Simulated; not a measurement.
## Na, first-principles data

Na:
```cif
data_Na2
_chemical_formula_sum 'Na2'
_space_group_name_H-M_alt 'Im-3m'
_space_group_IT_number 229
_space_group_name_Hall '-I 4 2 3'
_cell_length_a 4.05308
_cell_length_b 4.05308
_cell_length_c 4.05308
_cell_angle_alpha 90.000
_cell_angle_beta 90.000
_cell_angle_gamma 90.000
loop_
_atom_site_label
_atom_site_type_symbol
_atom_site_symmetry_multiplicity
_atom_site_Wyckoff_symbol
_atom_site_fract_x
_atom_site_fract_y
_atom_site_fract_z
_atom_site_occupancy
Na1 Na 2 a 0.00000 0.00000 0.00000 1
```
(The calculation used a cell of 1 atom; values per cell refer to that cell.)

Space group Im-3m (No. 229), bcc (W type); conventional cell a = b = c = 4.0531 Å, α = β = γ = 90.00°.

Method: LDA (plane waves, PAW). Geometry: relaxed at this level of theory. Other levels are named where they apply.

**Cell and energy**

```yaml
volume_per_atom: 33.29 Å³
density: 1.15 g/cm³
```

**Electronic structure**

```yaml
electronic_character: metallic (no gap)
Density of states at the Fermi level: 0.44 states/eV per atom (mean over ±0.08 eV)
```

**Mechanics**

```yaml
Bulk modulus (Birch–Murnaghan fit): 9.1 GPa
Pressure derivative B′: 3.7
Elastic constants (relaxed ions, GPa): C11 = 10.2, C12 = 8.6, C44 = 7.0
mechanical_stability: stable (all eigenvalues of C positive)
hill_bulk_and_shear_moduli: 9.1 and 3.1 GPa
Young's modulus: 8.4 GPa
Poisson's ratio: 0.35
debye_temperature_from_the_elastic_constants: 171 K
```

Measured values beside these (the calculation is for a static lattice, so differences also hold thermal and zero-point effects unless the basis says static lattice):

| quantity | measured | LDA | basis and source |
|---|---|---|---|
| a (Å) | 4.214 | 4.053 | static lattice; 0 K; static lattice: zero-point anharmonic expansion removed; as given in Daniel Mejia-Rodriguez, S. B. Trickey, Physical review. B. (2018), arXiv:1807.09216 |
| B₀ (GPa) | 7.9 | 9.1 | static lattice; 0 K; 0 K value with the zero-point phonon effect removed; as given in Daniel Mejia-Rodriguez, S. B. Trickey, Physical review. B. (2018), arXiv:1807.09216 |
| C11 (GPa) | 8.2 | 10.2 | temperature not stated; as given in arXiv:1601.06701 |
| C12 (GPa) | 6.7 | 8.6 | temperature not stated; as given in arXiv:1601.06701 |
| C44 (GPa) | 5.5 | 7.0 | temperature not stated; as given in arXiv:1601.06701 |

Symmetry was held in the LDA relaxation. As this level gives no gap, shear constants depend on the k-mesh and smearing (Fermi–Dirac, 0.1 eV here).

Potentials: the later of the program's two PAW sets.
